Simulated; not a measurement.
**AlH3O (singlet): correlated methods under varied settings**

What do other methods and options give for AlH3O (singlet) at this geometry, and how long do they take?

Computed with an electronic-structure code, Gaussian basis. Level: the settings change from run to run.

30 further runs of the same task are left out: 11 for a known fault of the program, 7 that didn't finish, 12 set aside as unsound or not needed.

### Step 1. The geometry

The geometry is a PBE0/def2-TZVP stationary point (not a proven minimum) of the parent state, kept for this charge and spin.

5 atoms, charge 0, spin multiplicity 1.

Atoms are counted from 1 here; the program's logs count them from 0.

Bond lengths: Al1–O2 1.705 Å, Al1–H3 1.840 Å, Al1–H4 1.840 Å, O2–H5 0.954 Å. Angles: O2–Al1–H3 78.2°, O2–Al1–H4 78.2°, H3–Al1–H4 156.4°, Al1–O2–H5 180.0°.

As a file:

```xyz
5

Al    0.00000    0.00000    0.66783
O     0.00000    0.00000   -1.03757
H     0.00000    1.80158    0.29211
H     0.00000   -1.80158    0.29211
H     0.00000    0.00000   -1.99162
```

### Step 2. HF/def2-mTZVP

The input, in.yaml:

```yaml
crystal:
  periodic: [false, false, false]
  atoms:
    - {symbol: Al, position_ang: [0.000000, 0.000000, 0.667829]}
    - {symbol: O, position_ang: [0.000000, 0.000000, -1.037569]}
    - {symbol: H, position_ang: [0.000000, 1.801583, 0.292106]}
    - {symbol: H, position_ang: [0.000000, -1.801583, 0.292106]}
    - {symbol: H, position_ang: [0.000000, 0.000000, -1.991619]}
basis:
  gaussian: {orbitals: def2-mTZVP}
magnetization: {spin_polarized: false}
hamiltonian: {xc: hf}
output: {orbitals: {seedname: orbitals}}
```

Run with:

```
> dft run in.yaml --threads 1 --pin off --events-out ev --progress --plain --max-ram 2393MiB
```

Output:

```text
Functional definition: HF
  name "HF"
  cite "Fock, Z. Phys. 61, 126 (1930) doi:10.1007/BF01340294"
  parent pbe
  exchange = exact_x
  correlation = 0
621 factors; their error is unknown
mean field evaluation 1: about -8661.7001 eV, gradient 4.4e1 eV
mean field evaluation 2: about -8663.6384 eV, gradient 3.3e1 eV
mean field evaluation 4: about -8665.3992 eV, gradient 3.7e-1 eV
mean field evaluation 8: about -8661.9695 eV, gradient 4.4e1 eV
mean field -8665.66024662 eV, -318.4571402677 hartree, gradient 8.9e-5 eV, S^2 0.000000; 0 other end points of the search recorded, 0 dependent functions left out
reference -8665.66024662 eV, -318.4571402677 hartree; 12, 12 occupied and 43, 43 virtual orbitals, 621 factors
Total energy: -8665.66024662 eV, -318.4571402677 hartree
```

Wall time 0.21 s (1 thread of Arm Neoverse V1, shared host).

### Step 3. BCCD on RHF/cc-pVDZ

Changes to in.yaml since step 2:

```diff
@@ -9,5 +9,4 @@
 basis:
-  gaussian: {orbitals: def2-mTZVP}
+  gaussian: {orbitals: cc-pVDZ, fitting: {mean_field: def2-universal-jkfit}}
 magnetization: {spin_polarized: false}
-hamiltonian: {xc: hf}
-output: {orbitals: {seedname: orbitals}}
+correlation: {method: bccd, electrons: all}
```

Same command.

Output, shortened:

```text
Functional definition: HF
  name "HF"
  cite "Fock, Z. Phys. 61, 126 (1930) doi:10.1007/BF01340294"
  parent pbe
[...]
259 factors; integrals over basis functions are off by at most 4.4e-1 eV
[...]
mean field -8664.86038129 eV, -318.4277457591 hartree, gradient 1.2e-6 eV, S^2 0.000000; 0 other end points of the search recorded, 0 dependent functions left out; unrestricted orbitals would lower it
[...]
reference -8664.86038129 eV, -318.4277457591 hartree; 12, 12 occupied and 35, 35 virtual orbitals, 259 factors
second order -7.52327031 eV of doubles, -0.00000000 eV of singles
cycle   1  -7.87866436 eV  change   -3.6e-1 eV  update   9.3e-2
[...]
cycle  11  -8.26671029 eV  change   -1.4e-5 eV  update   2.1e-5
Total energy: -8673.12709158 eV, -318.7315417590 hartree
```

It took 0.63 s on 1 thread of Arm Neoverse V1, shared host.

From the report: correlation -8.2667 eV; largest double amplitude 0.12.

### Step 4. CCSD on RHF/cc-pVDZ

Changes to in.yaml since step 3:

```diff
@@ -9,4 +9,4 @@
 basis:
-  gaussian: {orbitals: cc-pVDZ, fitting: {mean_field: def2-universal-jkfit}}
+  gaussian: {orbitals: cc-pVDZ}
 magnetization: {spin_polarized: false}
-correlation: {method: bccd, electrons: all}
+correlation: {method: ccsd, electrons: valence}
```

The command is unchanged.

Output, shortened:

```text
Functional definition: HF
  name "HF"
  cite "Fock, Z. Phys. 61, 126 (1930) doi:10.1007/BF01340294"
  parent pbe
[...]
437 factors; integrals over basis functions are off by at most 1.4e-3 eV
[...]
mean field -8664.86096137 eV, -318.4277670768 hartree, gradient 2.1e-6 eV, S^2 0.000000; 0 other end points of the search recorded, 0 dependent functions left out; unrestricted orbitals would lower it
6 core orbitals not correlated: weight in the atoms' cores, before any rotation towards them, 1.000 or more for the frozen orbitals, at most 0.000 for the correlated occupied ones
reference -8664.86096137 eV, -318.4277670768 hartree; 6, 6 occupied and 35, 35 virtual orbitals, 437 factors
second order -7.31623494 eV of doubles, -0.00000000 eV of singles
cycle   1  -7.66735757 eV  change   -3.5e-1 eV  update   9.3e-2
[...]
cycle  12  -8.08855072 eV  change   -7.9e-6 eV  update   5.6e-6
Total energy: -8672.94951209 eV, -318.7250158330 hartree
```

Run time: 0.51 s. Hardware: 1 thread of Arm Neoverse V1, shared host.

From the report: correlation -8.0886 eV; T1 0.023; largest double amplitude 0.11.

### Step 5. MP2 on UHF/STO-3G

Changes to in.yaml since step 4:

```diff
@@ -9,4 +9,6 @@
 basis:
-  gaussian: {orbitals: cc-pVDZ}
-magnetization: {spin_polarized: false}
-correlation: {method: ccsd, electrons: valence}
+  gaussian: {orbitals: STO-3G}
+magnetization: {spin_polarized: true, initial_magnetization: 0}
+correlation: {method: mp2, electrons: valence}
+accuracy: high
+scf: {lower_state_search: off}
```

Same command.

Output, shortened:

```text
Functional definition: HF
  name "HF"
  cite "Fock, Z. Phys. 61, 126 (1930) doi:10.1007/BF01340294"
  parent pbe
[...]
289 factors; integrals over basis functions are off by at most 3.4e-8 eV
[...]
mean field -8554.44183596 eV, -314.3699390624 hartree, gradient 7.0e-8 eV, S^2 0.000000; 0 other end points of the search recorded, 0 dependent functions left out
6 core orbitals not correlated: weight in the atoms' cores, before any rotation towards them, 0.999 or more for the frozen orbitals, at most 0.000 for the correlated occupied ones
reference -8554.44183596 eV, -314.3699390624 hartree; 6, 6 occupied and 5, 5 virtual orbitals, 289 factors
second order -2.36398815 eV of doubles, -0.00000000 eV of singles
Total energy: -8556.80582411 eV, -314.4568140247 hartree
Checks for a lower state left out: stability, starts, cluster_reference, orbital_swaps, neighbouring_geometries, increment
```

Wall time 0.09 s (1 thread of Arm Neoverse V1, shared host).

From the report: ⟨S²⟩ of the determinant 0.000 (pure singlet: 0.00).

### Step 6. CCSD(T) on UHF/def2-SVP

Changes to in.yaml since step 5:

```diff
@@ -9,6 +9,4 @@
 basis:
-  gaussian: {orbitals: STO-3G}
+  gaussian: {orbitals: def2-SVP, fitting: {mean_field: def2-universal-jkfit}}
 magnetization: {spin_polarized: true, initial_magnetization: 0}
-correlation: {method: mp2, electrons: valence}
-accuracy: high
-scf: {lower_state_search: off}
+correlation: {method: ccsd_t, electrons: outside_noble_gas}
```

Launched as before.

Output, shortened:

```text
Functional definition: HF
  name "HF"
  cite "Fock, Z. Phys. 61, 126 (1930) doi:10.1007/BF01340294"
  parent pbe
[...]
259 factors; integrals over basis functions are off by at most 4.5e-1 eV
[...]
mean field -8661.15802868 eV, -318.2916868104 hartree, gradient 2.2e-6 eV, S^2 0.418883; 9 other end points of the search recorded, 0 dependent functions left out
determinant -8661.15802868 eV, -318.2916868104 hartree, with singles and doubles -8669.00012546 eV, -318.5798785512 hartree
determinant -8659.02914042 eV, -318.2134516097 hartree, with singles and doubles -8666.55634325 eV, -318.4900712117 hartree
determinant -8657.60233832 eV, -318.1610175996 hartree, with singles and doubles -8664.15590174 eV, -318.4018566132 hartree
determinant -8661.06155627 eV, -318.2881415145 hartree, with singles and doubles -8669.08349829 eV, -318.5829424461 hartree
6 core orbitals not correlated: weight in the atoms' cores, before any rotation towards them, 1.000 or more for the frozen orbitals, at most 0.000 for the correlated occupied ones
reference -8661.15802868 eV, -318.2916868104 hartree; 6, 6 occupied and 35, 35 virtual orbitals, 259 factors
second order -6.93068451 eV of doubles, -0.00000000 eV of singles
cycle   1  -7.85242892 eV  change   -1.0e-2 eV  update   1.3e-2
[...]
cycle  10  -7.89693975 eV  change    2.5e-6 eV  update   1.4e-5
perturbative correction -0.18306087 eV, -0.0067273629 hartree
Total energy: -8669.23802930 eV, -318.5886213562 hartree
```

Run time: 2.7 s. Hardware: 1 thread of Arm Neoverse V1, shared host.

From the report: ⟨S²⟩ of the determinant 0.419 (pure singlet: 0.00); correlation -8.0800 eV; T1 0.071; largest double amplitude 0.10.

### Step 7. NEVPT2(2,4)/cc-pVDZ

Changes to in.yaml since step 6:

```diff
@@ -9,4 +9,5 @@
 basis:
-  gaussian: {orbitals: def2-SVP, fitting: {mean_field: def2-universal-jkfit}}
-magnetization: {spin_polarized: true, initial_magnetization: 0}
-correlation: {method: ccsd_t, electrons: outside_noble_gas}
+  gaussian: {orbitals: cc-pVDZ}
+hamiltonian: {pseudopotentials: {relativity: scalar}}
+correlation: {method: sc_nevpt2, electrons: valence, active_space: {window: {electrons: 2, orbitals: 4}, states: [{multiplicity: 1, weights: [0.5, 0.5]}]}}
+scf: {lower_state_search: light}
```

Launched as before.

Output:

```text
Functional definition: HF
  name "HF"
  cite "Fock, Z. Phys. 61, 126 (1930) doi:10.1007/BF01340294"
  parent pbe
  exchange = exact_x
  correlation = 0
868 factors; integrals over basis functions are off by at most 2.4e-7 eV
mean field evaluation 1: about -8673.5724 eV, gradient 4.0e1 eV
mean field evaluation 2: about -8673.5755 eV, gradient 4.0e1 eV
mean field evaluation 4: about -8676.8953 eV, gradient 1.8e0 eV
mean field evaluation 8: about -8676.9158 eV, gradient 6.9e-2 eV
mean field -8676.91582366 eV, -318.8707750947 hartree, gradient 2.2e-6 eV, S^2 0.000000; 0 other end points of the search recorded, 0 dependent functions left out; unrestricted orbitals would lower it
reference -8676.91582366 eV, -318.8707750947 hartree; 12, 12 occupied and 35, 35 virtual orbitals, 868 factors
state -8676.72930476 eV, -318.8639206515 hartree
state -8674.05300286 eV, -318.7655683709 hartree
state -8676.72930476 eV, -318.8639206515 hartree; corrected -8683.83010033 eV, -319.1248700758 hartree
state -8674.05300286 eV, -318.7655683709 hartree; corrected -8680.85206186 eV, -319.0154291805 hartree
Total energy: -8682.34108110 eV, -319.0701496282 hartree
Relativity: scalar
```

Wall time 2 s (1 thread of Arm Neoverse V1, shared host).

From the report: 8 determinants; active occupations (of the averaged states) 1.49, 0.50, 0.01, 0.00.

### Step 8. All runs side by side

Where basis and cores are those of an earlier RCCSDT(Q)/cc-pVDZ run (-8673.1764 eV), and the state is the same kind, the miss against it is given.

```
                                                       level         correlated  functions  energy (eV)  from RCCSDT(Q) (meV)    time
                                               HF/def2-mTZVP                            55   -8665.6602                        0.21 s
                                         BCCD on RHF/cc-pVDZ                all         47   -8673.1271                        0.63 s
                                         CCSD on RHF/cc-pVDZ            valence         47   -8672.9495                 226.9  0.51 s
                                           MP2 on UHF/STO-3G            valence         17   -8556.8058                        0.09 s
                                     CCSD(T) on UHF/def2-SVP  outside noble gas         47   -8669.2380                         2.7 s
NEVPT2(2,4)/cc-pVDZ (mean of several states, relativity set)            valence         47   -8682.3411                           2 s
```

### Step 9. What came out

| quantity | value |
| --- | --- |
| runs | 6 |
| quickest | MP2 on UHF/STO-3G, 0.09 s |
| slowest | CCSD(T) on UHF/def2-SVP, 2.7 s |

What this shows: Total energies in different bases, with other cores or another treatment of relativity can't be set against each other. CCSD(T) on UHF/def2-SVP took 30 times as long as MP2 on UHF/STO-3G; the jobs differ in more than the method.
